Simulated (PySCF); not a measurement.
# CAM-B3LYP/cc-pVTZ run of HF (hydrogen fluoride)

Aim: the energy change on altering one bond length of HF (hydrogen fluoride) at CAM-B3LYP/cc-pVTZ, from 2 runs. Input form: a Python script.

The calculation is run with PySCF 2.14.0.

4 further runs of the same task are left out: 4 set aside as unsound or not needed.

**The experiment to reproduce.**

NIST CCCBDB quotes, for the gas: dipole moment 1.82 D.

The runs below are set against these values where they give the same quantity.

### 1 The system as given

The species is HF (2 atoms), meant as a singlet with charge 0. SMILES: `F`. Geometry: relaxed at PBE0-D4/def2-TZVP.

Bond lengths: F1–H2 0.920 Å.

### 2 The energy at CAM-B3LYP/cc-pVTZ

Input file job.py:

```python
from pyscf import gto, dft

molecule = gto.Mole()
molecule.atom = '''
F     -0.736993     0.273254    -0.371142
H      0.736993    -0.273254     0.371142
'''
molecule.unit = 'bohr'
molecule.basis = 'cc-pvtz'
molecule.max_memory = 1860
molecule.verbose = 4
molecule.build()

mf = dft.RKS(molecule, xc='cam-b3lyp')
mf.grids.level = 5
mf.conv_tol = 1e-10
mf.kernel()
if not mf.converged:
    mf = mf.newton().run(mf.mo_coeff, mf.mo_occ)

e_tot = mf.e_tot
print('E(%s) = %.9f' % ('CAM-B3LYP', e_tot))
```

Command:

```
OMP_NUM_THREADS=1 python job.py
```

What it wrote:

```text
PySCF version 2.14.0

[INPUT] num. atoms = 2
[INPUT] num. electrons = 10
[INPUT] charge = 0
[INPUT] spin (= nelec alpha-beta = 2S) = 0
[INPUT] symmetry False subgroup None
[INPUT] Mole.unit = bohr
[INPUT] Symbol           X                Y                Z      unit          X                Y                Z       unit  Magmom
[INPUT]  1 F     -0.389999900208   0.144599789593  -0.196399888415 AA   -0.736993000000   0.273254000000  -0.371142000000 Bohr   0.0
[INPUT]  2 H      0.389999900208  -0.144599789593   0.196399888415 AA    0.736993000000  -0.273254000000   0.371142000000 Bohr   0.0

nuclear repulsion = 5.17695454640978
number of shells = 15
number of NR pGTOs = 58
number of NR cGTOs = 44
basis = cc-pvtz
ecp = {}

******** <class 'pyscf.dft.rks.RKS'> ********
method = RKS
initial guess = minao
damping factor = 0
level_shift factor = 0
DIIS = <class 'pyscf.scf.diis.CDIIS'>
diis_start_cycle = 1
diis_space = 8
diis_damp = 0
SCF conv_tol = 1e-10
SCF conv_tol_grad = None
SCF max_cycles = 50
direct_scf = True
direct_scf_tol = 1e-13
XC library pyscf.dft.libxc version 7.0.0
    S. Lehtola, C. Steigemann, M. J.T. Oliveira, and M. A.L. Marques.,  SoftwareX 7, 1–5 (2018)
XC functionals = cam-b3lyp
    T. Yanai, D. P. Tew, and N. C. Handy.,  Chem. Phys. Lett. 393, 51 (2004)
radial grids:
    Treutler-Ahlrichs [JCP 102, 346 (1995); DOI:10.1063/1.469408] (M4) radial grids

becke partition: Becke, JCP 88, 2547 (1988); DOI:10.1063/1.454033
pruning grids: <function nwchem_prune>
grids dens level: 5
symmetrized grids: False
atomic radii adjust function: <function treutler_atomic_radii_adjust>
small_rho_cutoff = 0
Set gradient conv threshold to 1e-05
Initial guess from minao.
tot grids = 67424
init E= -100.348459316304
  HOMO = -0.555692752514048  LUMO = 0.0316103178938256  gap/eV = 15.98133
cycle= 1 E= -100.417691254848  delta_E= -0.0692  |g|= 0.508  |ddm|= 0.819
  HOMO = -0.366049186695084  LUMO = 0.0705280335177179  gap/eV = 11.87987
cycle= 2 E= -100.410267170983  delta_E= 0.00742  |g|= 0.613  |ddm|= 0.413
  HOMO = -0.48006729716713  LUMO = 0.0617374528624808  gap/eV = 14.74326
cycle= 3 E= -100.458030840931  delta_E= -0.0478  |g|= 0.0241  |ddm|= 0.193
  HOMO = -0.478414879149237  LUMO = 0.0661590601245248  gap/eV = 14.81861
cycle= 4 E= -100.458097954987  delta_E= -6.71e-05  |g|= 0.00439  |ddm|= 0.00702
  HOMO = -0.479449948898664  LUMO = 0.0663291249402196  gap/eV = 14.85141
cycle= 5 E= -100.458100595996  delta_E= -2.64e-06  |g|= 0.000276  |ddm|= 0.00251
  HOMO = -0.479471635596184  LUMO = 0.0663473322894461  gap/eV = 14.85249
cycle= 6 E= -100.458100620017  delta_E= -2.4e-08  |g|= 2.76e-05  |ddm|= 0.000343
  HOMO = -0.479466567668169  LUMO = 0.0663478635752082  gap/eV = 14.85237
cycle= 7 E= -100.458100620303  delta_E= -2.86e-10  |g|= 2.9e-06  |ddm|= 3.06e-05
  HOMO = -0.479467584900107  LUMO = 0.0663476328817634  gap/eV = 14.85239
cycle= 8 E= -100.458100620305  delta_E= -2.67e-12  |g|= 2.03e-07  |ddm|= 2.94e-06
  HOMO = -0.47946754153641  LUMO = 0.0663476546819499  gap/eV = 14.85239
Extra cycle  E= -100.458100620305  delta_E= 8.53e-14  |g|= 1.38e-07  |ddm|= 2.89e-07
converged SCF energy = -100.458100620305
E(CAM-B3LYP) = -100.458100620
```

Run time: 2.2 s. Hardware: 1 thread of Arm Neoverse V1, shared host; peak memory 0.23 GiB.

### 3 The distorted shape at the same level

Input file run.py:

```python
from pyscf import gto, dft

mol = gto.Mole()
mol.atom = [
    ('F', (-0.507038, 0.187994, -0.255339)),
    ('H', (0.390000, -0.144600, 0.196400)),
]
mol.verbose = 3
mol.max_memory = 1860
mol.basis = 'cc-pvtz'
mol.build()

ks = dft.RKS(mol)
ks.xc = 'cam-b3lyp'
ks.grids.level = 5
ks.conv_tol = 1e-10
ks.kernel()
if not ks.converged:
    ks = ks.newton().run(ks.mo_coeff, ks.mo_occ)

e_final = ks.e_tot
print('E = %.10f Eh' % e_final)
```

Command:

```
OMP_NUM_THREADS=1 python run.py
```

What it wrote:

```text
converged SCF energy = -100.443047886997
E = -100.4430478870 Eh
```

It took 2.3 s on 1 thread of Arm Neoverse V1, shared host; peak memory 0.23 GiB.

### 4 What came out

Level: CAM-B3LYP/cc-pVTZ.

| quantity | value |
| --- | --- |
| first shape: total energy | -100.45810 Eh |
| first shape: dipole moment | 1.85 D |
| first shape: HOMO energy | -13.05 eV |
| first shape: LUMO energy | 1.81 eV |
| first shape: HOMO–LUMO gap | 14.85 eV |
| distorted shape: total energy | -100.44305 Eh |
| distorted shape: dipole moment | 2.07 D |
| distorted shape: HOMO energy | -12.72 eV |
| distorted shape: LUMO energy | 0.87 eV |
| distorted shape: HOMO–LUMO gap | 13.59 eV |
| energy change with the F1–H2 bond stretched from 0.920 to 1.058 Å | 0.410 eV |

What this shows: With the F1–H2 bond stretched from 0.920 to 1.058 Å the energy rises by 0.41 eV (39.5 kJ/mol). The first shape isn't relaxed at this level, so the change isn't measured from a minimum. The measured dipole moment is 1.82 D (NIST CCCBDB); the computed value is 0.03 D (1.6 %) too high.
